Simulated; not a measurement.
**CHBCl (quartet): one geometry, many settings at a displaced geometry (v1)**

Aim: run CHBCl (quartet) at one geometry under a spread of methods and options, and see what each costs and gives.

Program: an electronic-structure code, Gaussian basis. Level of theory: the settings change from run to run. These are calculated values, not measurements.

26 further runs of the same task are left out: 9 that didn't finish, 17 set aside as unsound or not needed.

## Step 1: What is computed

The geometry is a PBE0/def2-TZVP stationary point (not a proven minimum) with its atoms shifted at random (size 0.040 Å).

4 atoms, charge 0, spin multiplicity 4.

Atoms are counted from 1 here; the program's logs count them from 0.

Bond lengths: B1–C2 1.476 Å, C2–Cl3 1.748 Å, C2–H4 1.085 Å. Angles: B1–C2–Cl3 126.8°, B1–C2–H4 126.8°, Cl3–C2–H4 106.4°.

As a file:

```
B    -0.0271   -0.4717    1.9636
C    -0.0279    0.4272    0.7927
Cl    0.0201   -0.0439   -0.8902
H    -0.0827    1.5111    0.8059
```

## Step 2: CCSD on ROHF/cc-pVDZ

in.yaml reads:

```yaml
crystal:
  periodic: [false, false, false]
  atoms:
    - {symbol: B, position_ang: [-0.027071, -0.471695, 1.963573]}
    - {symbol: C, position_ang: [-0.027904, 0.427217, 0.792740]}
    - {symbol: Cl, position_ang: [0.020060, -0.043855, -0.890245]}
    - {symbol: H, position_ang: [-0.082717, 1.511095, 0.805904]}
basis:
  gaussian: {orbitals: cc-pVDZ}
magnetization: {spin_polarized: false, initial_magnetization: 3}
correlation: {method: ccsd, electrons: all}
scf: {lower_state_search: off}
```

Launch:

```
$ dft run in.yaml --threads 1 --pin off --events-out ev --progress --plain --max-ram 2393MiB
```

Log:

```text
Functional definition: HF
  name "HF"
  cite "Fock, Z. Phys. 61, 126 (1930) doi:10.1007/BF01340294"
  parent pbe
  exchange = exact_x
  correlation = 0
these checks for a lower state are left out or cut short: stability, starts, cluster_reference, orbital_swaps, neighbouring_geometries, increment
504 factors; integrals over basis functions are off by at most 1.4e-3 eV
mean field evaluation 1: about -14214.6745 eV, gradient 1.2e1 eV
mean field evaluation 2: about -14214.7943 eV, gradient 1.2e1 eV
mean field evaluation 4: about -14217.1505 eV, gradient 3.0e0 eV
mean field evaluation 8: about -14217.2298 eV, gradient 3.0e-1 eV
mean field evaluation 16: about -14217.2307 eV, gradient 2.6e-6 eV
mean field -14217.23071283 eV, -522.4735919114 hartree, gradient 2.6e-6 eV, S^2 3.750000; 0 other end points of the search recorded, 0 dependent functions left out
reference -14217.23071283 eV, -522.4735919114 hartree; 16, 13 occupied and 35, 38 virtual orbitals, 504 factors
second order -8.00395307 eV of doubles, -0.05214794 eV of singles
cycle   1  -8.57580600 eV  change   -5.2e-1 eV  update   7.8e-2
cycle   2  -8.83235812 eV  change   -2.6e-1 eV  update   3.0e-2
cycle   3  -8.90628715 eV  change   -7.4e-2 eV  update   2.1e-2
cycle   4  -8.90841094 eV  change   -2.1e-3 eV  update   1.0e-2
cycle   5  -8.90942785 eV  change   -1.0e-3 eV  update   3.8e-3
cycle   6  -8.90980355 eV  change   -3.8e-4 eV  update   1.5e-3
cycle   7  -8.90997409 eV  change   -1.7e-4 eV  update   5.8e-4
cycle   8  -8.90999548 eV  change   -2.1e-5 eV  update   2.2e-4
cycle   9  -8.90999729 eV  change   -1.8e-6 eV  update   8.1e-5
cycle  10  -8.90998778 eV  change    9.5e-6 eV  update   3.2e-5
Total energy: -14226.14070061 eV, -522.8010279229 hartree
Checks for a lower state left out: stability, starts, cluster_reference, orbital_swaps, neighbouring_geometries, increment
```

It took 2.5 s on 1 thread of Intel Xeon Platinum 8488C, shared host.

From the report: correlation -8.9100 eV; T1 0.020; largest double amplitude 0.03.

## Step 3: BCCD on ROHF/cc-pVDZ

in.yaml: that of step 2 with these lines changed.

```diff
@@ -10,3 +10,2 @@
 magnetization: {spin_polarized: false, initial_magnetization: 3}
-correlation: {method: ccsd, electrons: all}
-scf: {lower_state_search: off}
+correlation: {method: bccd, electrons: outside_noble_gas}
```

Launched as before.

Log:

```text
Functional definition: HF
  name "HF"
  cite "Fock, Z. Phys. 61, 126 (1930) doi:10.1007/BF01340294"
  parent pbe
  exchange = exact_x
  correlation = 0
504 factors; integrals over basis functions are off by at most 1.4e-3 eV
mean field evaluation 1: about -14214.6745 eV, gradient 1.2e1 eV
mean field evaluation 2: about -14214.7943 eV, gradient 1.2e1 eV
mean field evaluation 4: about -14217.1505 eV, gradient 3.0e0 eV
mean field evaluation 8: about -14217.2298 eV, gradient 3.0e-1 eV
mean field evaluation 16: about -14217.2307 eV, gradient 2.6e-6 eV
mean field evaluation 32: about -14215.5061 eV, gradient 1.3e-1 eV
mean field evaluation 64: about -14215.4880 eV, gradient 6.6e-1 eV
mean field evaluation 96: about -14213.1800 eV, gradient 1.1e-2 eV
mean field evaluation 128: about -14211.3505 eV, gradient 4.9e-3 eV
mean field -14217.23071283 eV, -522.4735919114 hartree, gradient 2.6e-6 eV, S^2 3.750000; 1 other end points of the search recorded, 0 dependent functions left out
determinant -14217.23071283 eV, -522.4735919114 hartree, with singles and doubles -14225.90285058 eV, -522.7922870956 hartree
determinant -14215.50612887 eV, -522.4102146199 hartree, with singles and doubles -14223.97164291 eV, -522.7213165228 hartree
7 core orbitals not correlated: weight in the atoms' cores, before any rotation towards them, 1.000 or more for the frozen orbitals, at most 0.000 for the correlated occupied ones
reference -14217.23071283 eV, -522.4735919114 hartree; 9, 6 occupied and 35, 38 virtual orbitals, 504 factors
second order -7.73782951 eV of doubles, -0.05152966 eV of singles
cycle   1  -8.65441541 eV  change    1.8e-2 eV  update   1.1e-2
cycle   2  -8.65465706 eV  change   -2.4e-4 eV  update   3.3e-3
cycle   3  -8.65346135 eV  change    1.2e-3 eV  update   2.1e-3
cycle   4  -8.65177527 eV  change    1.7e-3 eV  update   1.2e-3
cycle   5  -8.65245994 eV  change   -6.8e-4 eV  update   5.5e-4
cycle   6  -8.65244044 eV  change    2.0e-5 eV  update   2.2e-4
cycle   7  -8.65240661 eV  change    3.4e-5 eV  update   6.3e-5
cycle   8  -8.65240875 eV  change   -2.1e-6 eV  update   2.5e-5
cycle   9  -8.65240571 eV  change    3.0e-6 eV  update   1.2e-5
Total energy: -14225.88311854 eV, -522.7915619564 hartree
```

It took 2.6 s on 1 thread of Intel Xeon Platinum 8488C, shared host.

From the report: correlation -8.6524 eV; largest double amplitude 0.03.

## Step 4: BCCD on UHF/def2-SVP

in.yaml: that of step 3 with these lines changed.

```diff
@@ -8,4 +8,4 @@
 basis:
-  gaussian: {orbitals: cc-pVDZ}
-magnetization: {spin_polarized: false, initial_magnetization: 3}
-correlation: {method: bccd, electrons: outside_noble_gas}
+  gaussian: {orbitals: def2-SVP}
+magnetization: {spin_polarized: true, initial_magnetization: 3}
+correlation: {method: bccd, electrons: valence}
```

Launched as before.

Log:

```text
Functional definition: HF
  name "HF"
  cite "Fock, Z. Phys. 61, 126 (1930) doi:10.1007/BF01340294"
  parent pbe
  exchange = exact_x
  correlation = 0
504 factors; integrals over basis functions are off by at most 1.2e-3 eV
mean field evaluation 1: about -14208.6742 eV, gradient 1.1e1 eV
mean field evaluation 2: about -14208.7546 eV, gradient 1.1e1 eV
mean field evaluation 4: about -14211.3864 eV, gradient 3.2e0 eV
mean field evaluation 8: about -14211.6934 eV, gradient 6.5e-1 eV
mean field evaluation 16: about -14211.7039 eV, gradient 4.1e-6 eV
mean field evaluation 32: about -14210.0799 eV, gradient 6.4e-2 eV
mean field evaluation 64: about -14207.9299 eV, gradient 3.4e-3 eV
mean field evaluation 96: about -14207.9029 eV, gradient 8.7e-1 eV
mean field evaluation 128: about -14205.4863 eV, gradient 1.5e0 eV
mean field -14211.70389364 eV, -522.2704850523 hartree, gradient 4.1e-6 eV, S^2 3.755931; 1 other end points of the search recorded, 0 dependent functions left out
determinant -14211.70389364 eV, -522.2704850523 hartree, with singles and doubles -14220.24704388 eV, -522.5844400331 hartree
determinant -14210.08008419 eV, -522.2108111559 hartree, with singles and doubles -14218.33906910 eV, -522.5143232532 hartree
7 core orbitals not correlated: weight in the atoms' cores, before any rotation towards them, 1.000 or more for the frozen orbitals, at most 0.000 for the correlated occupied ones
reference -14211.70389364 eV, -522.2704850523 hartree; 9, 6 occupied and 35, 38 virtual orbitals, 504 factors
second order -7.64733578 eV of doubles, -0.00000000 eV of singles
cycle   1  -8.52404380 eV  change    1.9e-2 eV  update   1.1e-2
cycle   2  -8.52441398 eV  change   -3.7e-4 eV  update   3.3e-3
cycle   3  -8.52317834 eV  change    1.2e-3 eV  update   2.2e-3
cycle   4  -8.52148402 eV  change    1.7e-3 eV  update   1.3e-3
cycle   5  -8.52229867 eV  change   -8.1e-4 eV  update   5.3e-4
cycle   6  -8.52227128 eV  change    2.7e-5 eV  update   2.1e-4
cycle   7  -8.52224630 eV  change    2.5e-5 eV  update   6.4e-5
cycle   8  -8.52224719 eV  change   -8.8e-7 eV  update   2.5e-5
cycle   9  -8.52224105 eV  change    6.1e-6 eV  update   1.3e-5
Total energy: -14220.22613469 eV, -522.5836716345 hartree
```

Wall time 2.6 s (1 thread of Intel Xeon Platinum 8488C, shared host).

From the report: ⟨S²⟩ of the determinant 3.756 (pure quartet: 3.75); correlation -8.5222 eV; largest double amplitude 0.04.

## Step 5: MP2 on ROHF/cc-pVDZ

in.yaml: that of step 4 with these lines changed.

```diff
@@ -8,4 +8,5 @@
 basis:
-  gaussian: {orbitals: def2-SVP}
-magnetization: {spin_polarized: true, initial_magnetization: 3}
-correlation: {method: bccd, electrons: valence}
+  gaussian: {orbitals: cc-pVDZ, fitting: {mean_field: def2-universal-jkfit}}
+magnetization: {spin_polarized: false, initial_magnetization: 3}
+correlation: {method: mp2, electrons: all}
+accuracy: high
```

Same command.

Log:

```text
Functional definition: HF
  name "HF"
  cite "Fock, Z. Phys. 61, 126 (1930) doi:10.1007/BF01340294"
  parent pbe
  exchange = exact_x
  correlation = 0
296 factors; integrals over basis functions are off by at most 2.5e-1 eV
mean field evaluation 1: about -14214.7973 eV, gradient 1.2e1 eV
mean field evaluation 2: about -14216.6855 eV, gradient 5.2e0 eV
mean field evaluation 4: about -14217.2214 eV, gradient 9.0e-1 eV
mean field -14217.22901366 eV, -522.4735294681 hartree, gradient 1.5e-8 eV, S^2 3.750000; 0 other end points of the search recorded, 0 dependent functions left out
mean field evaluation 8: about -14214.3236 eV, gradient 1.1e1 eV
reference -14217.22901366 eV, -522.4735294681 hartree; 16, 13 occupied and 35, 38 virtual orbitals, 296 factors
second order -8.00292941 eV of doubles, -0.05215527 eV of singles
Total energy: -14225.28409834 eV, -522.7695483700 hartree
```

Wall time 0.33 s (1 thread of Intel Xeon Platinum 8488C, shared host).

## Step 6: BCCD/cc-pVDZ

in.yaml reads:

```yaml
crystal:
  periodic: [false, false, false]
  atoms:
    - {symbol: B, position_ang: [-0.027071, -0.471695, 1.963573]}
    - {symbol: C, position_ang: [-0.027904, 0.427217, 0.792740]}
    - {symbol: Cl, position_ang: [0.020060, -0.043855, -0.890245]}
    - {symbol: H, position_ang: [-0.082717, 1.511095, 0.805904]}
basis:
  gaussian: {orbitals: cc-pVDZ}
magnetization: {spin_polarized: true, initial_magnetization: 3}
hamiltonian: {xc: {name: PBE}}
correlation: {method: bccd, electrons: outside_noble_gas}
```

The command is unchanged.

Log:

```text
Functional definition: PBE
  name "PBE"
  cite "Perdew, Burke & Ernzerhof, Phys. Rev. Lett. 77, 3865 (1996) doi:10.1103/PhysRevLett.77.3865"
  parent pbe
  parameter kappa = 0.804
  parameter beta = 0.06672455060314922
  exchange = pbe_x(kappa = kappa, mu = beta*pi^2/3)
  correlation = pbe_c(beta = beta)
504 factors; integrals over basis functions are off by at most 1.4e-3 eV
mean field evaluation 1: about -14231.6223 eV, gradient 3.5e1 eV
mean field evaluation 2: about -14231.6193 eV, gradient 3.5e1 eV
mean field evaluation 4: about -14238.3969 eV, gradient 8.1e0 eV
mean field evaluation 8: about -14238.9226 eV, gradient 2.6e-1 eV
mean field evaluation 16: about -14238.9231 eV, gradient 2.0e-5 eV
mean field -14238.92313909 eV, -523.2707738727 hartree, gradient 3.2e-6 eV, S^2 3.751427; 1 other end points of the search recorded, 0 dependent functions left out
7 core orbitals not correlated: weight in the atoms' cores, before any rotation towards them, 1.000 or more for the frozen orbitals, at most 0.000 for the correlated occupied ones
reference -14216.48329208 eV, -522.4461247054 hartree; 9, 6 occupied and 35, 38 virtual orbitals, 504 factors
second order -8.45168040 eV of doubles, -0.43045850 eV of singles
cycle   1  -8.98215075 eV  change   -1.1e-1 eV  update   8.7e-2
cycle   2  -9.19223129 eV  change   -2.1e-1 eV  update   3.9e-2
cycle   3  -9.27710336 eV  change   -8.5e-2 eV  update   1.3e-2
cycle   4  -9.28599562 eV  change   -8.9e-3 eV  update   6.0e-3
cycle   5  -9.28602874 eV  change   -3.3e-5 eV  update   3.5e-3
cycle   6  -9.28479539 eV  change    1.2e-3 eV  update   1.3e-3
cycle   7  -9.28494810 eV  change   -1.5e-4 eV  update   5.4e-4
cycle   8  -9.28500985 eV  change   -6.2e-5 eV  update   2.0e-4
cycle   9  -9.28496784 eV  change    4.2e-5 eV  update   7.4e-5
cycle  10  -9.28497361 eV  change   -5.8e-6 eV  update   3.8e-5
cycle  11  -9.28498895 eV  change   -1.5e-5 eV  update   1.6e-5
Total energy: -14225.76828103 eV, -522.7873417558 hartree
```

Run time: 2.2 s. Hardware: 1 thread of Intel Xeon Platinum 8488C, shared host.

From the report: ⟨S²⟩ of the determinant 3.751 (pure quartet: 3.75); correlation -9.2850 eV; largest double amplitude 0.03.

[end of part 1 of 2]
